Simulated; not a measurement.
# MgH2 (triplet): one geometry, many settings at angle H2–Mg1–H3 = 137.6°, part 2 of 2

Gaussian basis; the settings change from run to run. The steps go on from the part before.

## Step 8: CCSD(T)/6-31G*

Contents of in.yaml:

```yaml
crystal:
  periodic: [false, false, false]
  atoms:
    - {symbol: Mg, position_ang: [0.000000, 0.000000, -0.055311]}
    - {symbol: H, position_ang: [0.000000, 1.861891, 0.666869]}
    - {symbol: H, position_ang: [0.000000, -1.861891, 0.666869]}
basis:
  gaussian: {orbitals: "6-31G*", point_charges: [{charge: 0.50, position_ang: [3.343, -0.225, 0.776]}]}
magnetization: {spin_polarized: false, initial_magnetization: 2}
hamiltonian: {xc: {name: PBE}}
correlation: {method: ccsd_t, electrons: outside_noble_gas}
scf: {lower_state_search: off}
output: {forces: true}
```

Launch:

```
dft run in.yaml --threads 1 --pin off --events-out ev --progress --plain --max-ram 2393MiB
```

The log of the run:

```text
Functional definition: PBE
  name "PBE"
  cite "Perdew, Burke & Ernzerhof, Phys. Rev. Lett. 77, 3865 (1996) doi:10.1103/PhysRevLett.77.3865"
  parent pbe
  parameter kappa = 0.804
  parameter beta = 0.06672455060314922
  exchange = pbe_x(kappa = kappa, mu = beta*pi^2/3)
  correlation = pbe_c(beta = beta)
these checks for a lower state are left out or cut short: starts, cluster_reference, orbital_swaps, neighbouring_geometries, increment
201 factors; integrals over basis functions are off by at most 2.6e-4 eV
mean field evaluation 1: about -5467.9671 eV, gradient 5.6e0 eV
mean field evaluation 2: about -5467.9653 eV, gradient 5.6e0 eV
mean field evaluation 4: about -5467.0283 eV, gradient 9.3e0 eV
mean field evaluation 8: about -5468.2840 eV, gradient 1.3e-1 eV
mean field evaluation 16: about -5468.2843 eV, gradient 3.5e-4 eV
mean field -5468.28431174 eV, -200.9557419202 hartree, gradient 9.8e-6 eV, S^2 2.000000; 0 other end points of the search recorded, 0 dependent functions left out
5 core orbitals not correlated: weight in the atoms' cores, before any rotation towards them, 1.000 or more for the frozen orbitals, at most 0.000 for the correlated occupied ones
reference -5457.58183784 eV, -200.5624332590 hartree; 3, 1 occupied and 15, 17 virtual orbitals, 201 factors
second order -0.95081842 eV of doubles, -0.32192604 eV of singles
cycle   1  -1.34996152 eV  change   -3.8e-1 eV  update   7.8e-2
cycle   2  -1.71067866 eV  change   -3.6e-1 eV  update   4.6e-2
cycle   3  -1.74529180 eV  change   -3.5e-2 eV  update   1.6e-2
cycle   4  -1.77873816 eV  change   -3.3e-2 eV  update   6.5e-3
cycle   5  -1.76237199 eV  change    1.6e-2 eV  update   3.2e-3
cycle   6  -1.77809448 eV  change   -1.6e-2 eV  update   1.7e-3
cycle   7  -1.77227358 eV  change    5.8e-3 eV  update   1.1e-3
cycle   8  -1.77273484 eV  change   -4.6e-4 eV  update   5.6e-4
cycle   9  -1.77333220 eV  change   -6.0e-4 eV  update   3.4e-4
cycle  10  -1.77364511 eV  change   -3.1e-4 eV  update   2.2e-4
cycle  11  -1.77342505 eV  change    2.2e-4 eV  update   1.5e-4
cycle  12  -1.77342816 eV  change   -3.1e-6 eV  update   9.1e-5
cycle  13  -1.77341827 eV  change    9.9e-6 eV  update   6.1e-5
cycle  14  -1.77344029 eV  change   -2.2e-5 eV  update   3.0e-5
cycle  15  -1.77345570 eV  change   -1.5e-5 eV  update   1.6e-5
cycle  16  -1.77344513 eV  change    1.1e-5 eV  update   7.2e-6
cycle  17  -1.77344299 eV  change    2.1e-6 eV  update   4.2e-6
cycle  18  -1.77344531 eV  change   -2.3e-6 eV  update   2.2e-6
cycle  19  -1.77344562 eV  change   -3.1e-7 eV  update   1.5e-6
cycle  20  -1.77344434 eV  change    1.3e-6 eV  update   8.9e-7
cycle  21  -1.77344433 eV  change    1.4e-8 eV  update   6.2e-7
cycle  22  -1.77344447 eV  change   -1.4e-7 eV  update   3.7e-7
cycle  23  -1.77344474 eV  change   -2.7e-7 eV  update   2.6e-7
perturbative correction -0.03067961 eV, -0.0011274548 hartree
WARN: these amplitudes may be one of several solutions (largest doubles amplitude 0.12, level shift 5.14 eV)
the calculation of the forces begins
Total energy: -5459.38596219 eV, -200.6287336057 hartree
Atom 0 at     0.000000     0.000000    -0.055311 Å, force     0.470288    -0.070540    -0.846477 eV/Å
Atom 1 at     0.000000     1.861891     0.666869 Å, force    -0.211530     0.077195     0.482348 eV/Å
Atom 2 at     0.000000    -1.861891     0.666869 Å, force    -0.207076    -0.007653     0.467410 eV/Å
Dipole moment:    -0.544254     0.044252     0.213811 e Å
Checks for a lower state left out: starts, cluster_reference, orbital_swaps, neighbouring_geometries, increment
```

Wall time 1.1 s (1 thread of INTEL XEON PLATINUM 8581C at 2.10GHz, shared host).

From the report: correlation -1.8041 eV; T1 0.065; largest double amplitude 0.12. The orbitals are Kohn-Sham ones, so correlation energy and T1 don't compare with those on Hartree-Fock orbitals. The report flags that the cluster equations may have other roots.

## Step 9: NEVPT2(2,3)/6-31++G**

Contents of in.yaml:

```yaml
crystal:
  periodic: [false, false, false]
  atoms:
    - {symbol: Mg, position_ang: [0.000000, 0.000000, -0.055311]}
    - {symbol: H, position_ang: [0.000000, 1.861891, 0.666869]}
    - {symbol: H, position_ang: [0.000000, -1.861891, 0.666869]}
basis:
  gaussian: {orbitals: "6-31++G**"}
magnetization: {spin_polarized: false, initial_magnetization: 2}
hamiltonian: {pseudopotentials: {relativity: none}}
correlation: {method: sc_nevpt2, electrons: outside_noble_gas, active_space: {window: {electrons: 2, orbitals: 3}}}
```

Launched as before.

The log of the run:

```text
Functional definition: HF
  name "HF"
  cite "Fock, Z. Phys. 61, 126 (1930) doi:10.1007/BF01340294"
  parent pbe
  exchange = exact_x
  correlation = 0
286 factors; integrals over basis functions are off by at most 7.0e-4 eV
mean field evaluation 1: about -5457.4682 eV, gradient 4.6e0 eV
mean field evaluation 2: about -5457.4828 eV, gradient 4.6e0 eV
mean field evaluation 4: about -5457.8431 eV, gradient 4.1e-1 eV
mean field evaluation 8: about -5457.8476 eV, gradient 6.4e-3 eV
mean field evaluation 16: about -5457.8476 eV, gradient 1.0e-3 eV
mean field evaluation 32: about -5458.2429 eV, gradient 4.3e-3 eV
mean field evaluation 64: about -5458.1106 eV, gradient 2.4e0 eV
mean field -5458.24293433 eV, -200.5867281066 hartree, gradient 1.8e-6 eV, S^2 2.000000; 8 other end points of the search recorded, 0 dependent functions left out
reference -5457.84759531 eV, -200.5721996658 hartree; 8, 6 occupied and 27, 29 virtual orbitals, 286 factors
state -5458.24293433 eV, -200.5867281066 hartree
state -5458.24293433 eV, -200.5867281066 hartree; corrected -5458.97741474 eV, -200.6137197637 hartree
WARN: 1 active orbitals are nearly empty or full. The corrections depend on them more than the energy does, and are more stable in an active space without them
Total energy: -5458.97741474 eV, -200.6137197637 hartree
```

Wall time 0.69 s (1 thread of INTEL XEON PLATINUM 8581C at 2.10GHz, shared host).

From the report: 5 determinants; active occupations 1.00, 1.00, 0.00. 

## Step 10: CCSDT(Q) on UHF/STO-3G

Contents of in.yaml:

```yaml
crystal:
  periodic: [false, false, false]
  atoms:
    - {symbol: Mg, position_ang: [0.000000, 0.000000, -0.055311]}
    - {symbol: H, position_ang: [0.000000, 1.861891, 0.666869]}
    - {symbol: H, position_ang: [0.000000, -1.861891, 0.666869]}
basis:
  gaussian: {orbitals: STO-3G}
magnetization: {spin_polarized: true, initial_magnetization: 2}
correlation: {method: ccsdt_q, electrons: outside_noble_gas}
accuracy: high
output: {forces: true}
```

The command is unchanged.

The log of the run:

```text
Functional definition: HF
  name "HF"
  cite "Fock, Z. Phys. 61, 126 (1930) doi:10.1007/BF01340294"
  parent pbe
  exchange = exact_x
  correlation = 0
163 factors; integrals over basis functions are off by at most 1.9e-8 eV
mean field evaluation 1: about -5386.4933 eV, gradient 5.2e0 eV
mean field evaluation 2: about -5386.5202 eV, gradient 5.2e0 eV
mean field evaluation 4: about -5387.0607 eV, gradient 1.3e0 eV
mean field evaluation 8: about -5387.1169 eV, gradient 5.7e-3 eV
mean field evaluation 16: about -5386.9262 eV, gradient 2.3e0 eV
mean field evaluation 32: about -5384.7863 eV, gradient 8.0e-1 eV
mean field -5387.11693885 eV, -197.9728959838 hartree, gradient 1.9e-8 eV, S^2 2.058851; 3 other end points of the search recorded, 0 dependent functions left out
determinant -5387.11693885 eV, -197.9728959838 hartree, with singles and doubles -5388.07362498 eV, -198.0080535506 hartree
determinant -5384.79427073 eV, -197.8875395046 hartree, with singles and doubles -5386.02292003 eV, -197.9326915338 hartree
5 core orbitals not correlated: weight in the atoms' cores, before any rotation towards them, 1.000 or more for the frozen orbitals, at most 0.000 for the correlated occupied ones
reference -5387.11693885 eV, -197.9728959838 hartree; 3, 1 occupied and 3, 5 virtual orbitals, 163 factors
second order -0.44173657 eV of doubles, -0.00000000 eV of singles
cycle   1  -0.58315481 eV  change   -2.2e-1 eV  update   5.9e-2
cycle   2  -0.92450782 eV  change   -3.4e-1 eV  update   3.9e-2
cycle   3  -0.95032663 eV  change   -2.6e-2 eV  update   1.2e-2
cycle   4  -0.99094810 eV  change   -4.1e-2 eV  update   4.4e-3
cycle   5  -0.96596662 eV  change    2.5e-2 eV  update   2.0e-3
cycle   6  -0.97926363 eV  change   -1.3e-2 eV  update   1.3e-3
cycle   7  -0.97947457 eV  change   -2.1e-4 eV  update   3.0e-4
cycle   8  -0.97831668 eV  change    1.2e-3 eV  update   1.2e-4
cycle   9  -0.97844782 eV  change   -1.3e-4 eV  update   3.7e-5
cycle  10  -0.97849126 eV  change   -4.3e-5 eV  update   1.4e-5
cycle  11  -0.97849270 eV  change   -1.4e-6 eV  update   3.9e-6
cycle  12  -0.97849202 eV  change    6.8e-7 eV  update   1.2e-6
cycle  13  -0.97849195 eV  change    6.8e-8 eV  update   4.6e-7
cycle  14  -0.97849198 eV  change   -2.9e-8 eV  update   1.7e-7
cycle  15  -0.97849200 eV  change   -2.0e-8 eV  update   4.4e-8
cycle  16  -0.97849196 eV  change    4.7e-8 eV  update   1.8e-8
cycle  17  -0.97849197 eV  change   -1.7e-8 eV  update   3.3e-8
cycle  18  -0.97849201 eV  change   -3.1e-8 eV  update   1.5e-8
cycle  19  -0.97849201 eV  change   -4.9e-9 eV  update   4.5e-9
cycle  20  -0.97849201 eV  change    3.5e-9 eV  update   2.3e-9
cycle  21  -0.97849201 eV  change   5.4e-10 eV  update   1.1e-9
cycle  22  -0.97849201 eV  change  -3.1e-10 eV  update  4.8e-10
cycle  23  -0.97849201 eV  change   3.7e-11 eV  update  7.6e-11
perturbative correction -0.00000447 eV, -0.0000001641 hartree
WARN: these amplitudes may be one of several solutions (largest doubles amplitude 0.18, level shift 3.52 eV)
the calculation of the forces begins
Total energy: -5388.09543532 eV, -198.0088550659 hartree
Atom 0 at     0.000000     0.000000    -0.055311 Å, force    -0.000000     0.000000    -0.659632 eV/Å
Atom 1 at     0.000000     1.861891     0.666869 Å, force     0.000000    -0.284616     0.329816 eV/Å
Atom 2 at     0.000000    -1.861891     0.666869 Å, force     0.000000     0.284616     0.329816 eV/Å
Dipole moment:     0.000000    -0.000000    -0.104520 e Å
```

It took 1.2 s on 1 thread of INTEL XEON PLATINUM 8581C at 2.10GHz, shared host.

From the report: ⟨S²⟩ of the determinant 2.059 (pure triplet: 2.00); correlation -0.9785 eV; T1 0.025; largest double amplitude 0.18. The report flags that the cluster equations may have other roots.

## Step 11: All runs side by side

 † marks a result that the program doubts.

```csv
level,correlated,functions,energy (eV),time
"MRCISD+Q(relaxed)(2,6)/6-31G (beside a point charge) †",valence,17,-5459.8488,1.7 s
CCSD on ROHF/def2-SVP †,outside noble gas,28,-5457.9793,0.97 s
"NEVPT4(SD)(2,4)/6-31G* (excited root 1 of an average, relativity set)",valence,23,-5465.4767,0.85 s
CCSD on UHF/6-31++G** †,outside noble gas,35,-5459.6156,2 s
FCI/6-31++G** (beside a point charge),outside noble gas,35,-5459.7343,0.94 s
MP2 on ROHF/cc-pVDZ †,outside noble gas,28,-5459.3710,0.36 s
"CCSD(T)/6-31G* (beside a point charge, on PBE orbitals) †",outside noble gas,23,-5459.3860,1.1 s
"NEVPT2(2,3)/6-31++G** †",outside noble gas,35,-5458.9774,0.69 s
CCSDT(Q) on UHF/STO-3G †,outside noble gas,11,-5388.0954,1.2 s
```

## Step 12: Results

The summary covers parts 1 to 2.

```
quantity                          value
    runs                              9
quickest  MP2 on ROHF/cc-pVDZ †, 0.36 s
 slowest   CCSD on UHF/6-31++G** †, 2 s
```

What this shows: Total energies in different bases, with other cores or another treatment of relativity can't be set against each other. CCSD on UHF/6-31++G** † took 5 times as long as MP2 on ROHF/cc-pVDZ †; the jobs differ in more than the method.

Hardware used for the timed runs behind this: one thread of Intel Xeon Platinum 8581C. The machines were shared with other jobs. The program was a development build.
